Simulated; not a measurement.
# BNH (quartet): inputs that go wrong at distance B1–H3 = 4.040 Å

3 inputs are run for BNH (quartet) as typed; the log has to tell whether the result can be used and what must change.

Computed with an electronic-structure code, Gaussian basis. Level: the settings change from run to run.

19 further runs of the same task are left out: 2 for a known fault of the program, 1 for a mislabelled method, 14 that didn't finish, 2 set aside as unsound or not needed.

**1. The system**

The geometry derives from a PBE0/def2-TZVP stationary point (not a proven minimum). One bond is set to the value named and the two fragments are kept rigid.

3 atoms, charge 0, spin multiplicity 4.

Atoms are counted from 1 here; the program's logs count them from 0.

Bond lengths: B1–N2 1.503 Å.

**2. Input 1**

in.yaml reads:

```yaml
crystal:
  periodic: [false, false, false]
  atoms:
    - {symbol: B, position_ang: [0.000000, -0.273023, 0.705682]}
    - {symbol: N, position_ang: [0.000000, -0.000370, -0.772307]}
    - {symbol: H, position_ang: [0.000000, 2.933543, 3.163228]}
basis:
  gaussian: {orbitals: cc-pVDZ, point_charges: [{charge: 0.50, position_ang: [3.341, -0.495, 0.908]}]}
magnetization: {spin_polarized: false, initial_magnetization: 3}
correlation: {method: full_ci, electrons: outside_noble_gas}
scf: {lower_state_search: off}
```

Run with:

```console
$ dft run in.yaml --threads 1 --pin off --events-out ev --progress --plain --max-ram 2393MiB
```

Standard output:

```text
Error: YAML parse error: error: line 10 column 23: unknown variant `full_ci`, expected one of mp2, rpa, ccsd, ccsd_t, bccd, bccd_t, ccsdt, ccsdt_q, ccsdt_q_b, ccsdtq, fci, sc_nevpt2, fic_nevpt4_sd, fic_mrcisd_q, fic_mrcisd_q_relaxed
  --> <input>:10:23
   |
 8 |   gaussian: {orbitals: cc-pVDZ, point_charges: [{charge: 0.50, position_ang: [3.341, -0…
 9 | magnetization: {spin_polarized: false, initial_magnetization: 3}
10 | correlation: {method: full_ci, electrons: outside_noble_gas}
   |                       ^ unknown variant `full_ci`, expected one of mp2, rpa, ccsd, ccsd_t, bccd, bccd_t, ccsdt, ccsdt_q, ccsdt_q_b, ccsdtq, fci, sc_nevpt2, fic_nevpt4_sd, fic_mrcisd_q, fic_mrcisd_q_relaxed
11 | scf: {lower_state_search: off}
   |
```

Wall time 0.03 s (1 thread of Arm Neoverse V1, shared host).

Diagnosis: The run was refused. The method's name isn't one that the program knows. Cure: name one from the list in the message.

**3. Input 2**

in.yaml reads:

```yaml
crystal:
  periodic: [false, false, false]
  atoms:
    - {symbol: B, position_ang: [0.000000, -0.273023, 0.705682]}
    - {symbol: N, position_ang: [0.000000, -0.000370, -0.772307]}
    - {symbol: H, position_ang: [0.000000, 2.933543, 3.163228]}
basis:
  gaussian: {orbitals: cc-pVDZ}
magnetization: {spin_polarized: false, initial_magnetization: 3}
correlation: {method: fic_mrcisd_q, electrons: valence, active_space: {window: {electrons: 5, orbitals: 5}, states: [{multiplicity: 4, irrep: E1u, weights: [1]}]}}
accuracy: high
```

The command is unchanged.

Standard output:

```text
Functional definition: HF
  name "HF"
  cite "Fock, Z. Phys. 61, 126 (1930) doi:10.1007/BF01340294"
  parent pbe
  exchange = exact_x
  correlation = 0
the irreps are read with x along [0.000, 1.000, 0.000], y along [0.000, 0.000, 1.000] and z along [1.000, 0.000, 0.000] of the geometry given
617 factors; integrals over basis functions are off by at most 2.9e-9 eV
mean field evaluation 1: about -2160.4627 eV, gradient 1.6e1 eV
mean field evaluation 2: about -2160.4646 eV, gradient 1.6e1 eV
mean field evaluation 4: about -2161.8010 eV, gradient 3.3e0 eV
mean field evaluation 8: about -2162.0446 eV, gradient 5.8e-1 eV
mean field evaluation 16: about -2162.0575 eV, gradient 2.8e-8 eV
mean field evaluation 32: about -2162.0576 eV, gradient 3.8e-3 eV
mean field evaluation 64: about -2162.5704 eV, gradient 3.1e-8 eV
mean field evaluation 96: about -2162.0578 eV, gradient 1.4e-2 eV
mean field evaluation 128: about -2162.0575 eV, gradient 4.2e-5 eV
mean field evaluation 160: about -2162.0575 eV, gradient 2.8e-2 eV
mean field evaluation 192: about -2162.0575 eV, gradient 6.0e-5 eV
mean field -2162.57044083 eV, -79.4729978576 hartree, gradient 3.1e-8 eV, S^2 3.750000; 10 other end points of the search recorded, 0 dependent functions left out
reference -2162.57044083 eV, -79.4729978576 hartree; 8, 5 occupied and 25, 28 virtual orbitals, 617 factors
Error: the irrep E1u is not accepted for these orbitals, which take A', A'', or 1 to 2
```

Wall time 0.87 s (1 thread of Arm Neoverse V1, shared host).

What is wrong: The run stopped with an error. The symmetry label isn't in the molecule's group. Cure: name an irrep that the log lists.

**4. Input 3**

in.yaml reads:

```yaml
crystal:
  periodic: [false, false, false]
  atoms:
    - {symbol: B, position_ang: [0.000000, -0.273023, 0.705682]}
    - {symbol: N, position_ang: [0.000000, -0.000370, -0.772307]}
    - {symbol: H, position_ang: [0.000000, 2.933543, 3.163228]}
basis:
  gaussian: {orbitals: cc-pVDZ, point_charges: [{charge: -0.50, position_ang: [3.912, -0.615, 0.173]}]}
magnetization: {spin_polarized: false, initial_magnetization: 3}
correlation: {method: sc_nevpt2, electrons: valence, active_space: {window: {electrons: 5, orbitals: 5}, states: [{multiplicity: 4, irrep: E1u, weights: [1]}]}}
accuracy: high
```

Same command.

Standard output:

```text
Functional definition: HF
  name "HF"
  cite "Fock, Z. Phys. 61, 126 (1930) doi:10.1007/BF01340294"
  parent pbe
  exchange = exact_x
  correlation = 0
617 factors; integrals over basis functions are off by at most 2.9e-9 eV
mean field evaluation 1: about -2160.5181 eV, gradient 1.7e1 eV
mean field evaluation 2: about -2160.5200 eV, gradient 1.7e1 eV
mean field evaluation 4: about -2161.8779 eV, gradient 3.4e0 eV
mean field evaluation 8: about -2162.1250 eV, gradient 5.5e-1 eV
mean field evaluation 16: about -2162.1368 eV, gradient 2.4e-8 eV
mean field evaluation 32: about -2160.9789 eV, gradient 9.9e0 eV
mean field evaluation 64: about -2162.4928 eV, gradient 4.4e0 eV
mean field evaluation 96: about -2160.3181 eV, gradient 2.0e1 eV
mean field -2162.66958319 eV, -79.4766412721 hartree, gradient 4.7e-8 eV, S^2 3.750000; 16 other end points of the search recorded, 0 dependent functions left out
reference -2162.66958319 eV, -79.4766412721 hartree; 8, 5 occupied and 25, 28 virtual orbitals, 617 factors
Error: the irrep E1u is not accepted for these orbitals, which take A, or 1 to 1
```

Wall time 0.51 s (1 thread of Arm Neoverse V1, shared host).

Diagnosis: The run stopped with an error. The symmetry label isn't in the molecule's group. Fix: name an irrep that the log lists.

**5. Summary**

| input | level | ended | cause | time |
| --- | --- | --- | --- | --- |
| 1 | 'full_ci'/cc-pVDZ | refused | the method's name isn't one that the program knows | 0.03 s |
| 2 | MRCISD+Q(5,5)/cc-pVDZ | stopped by an error | the symmetry label isn't in the molecule's group | 0.87 s |
| 3 | NEVPT2(5,5)/cc-pVDZ | stopped by an error | the symmetry label isn't in the molecule's group | 0.51 s |

1 refused, 2 stopped by an error.
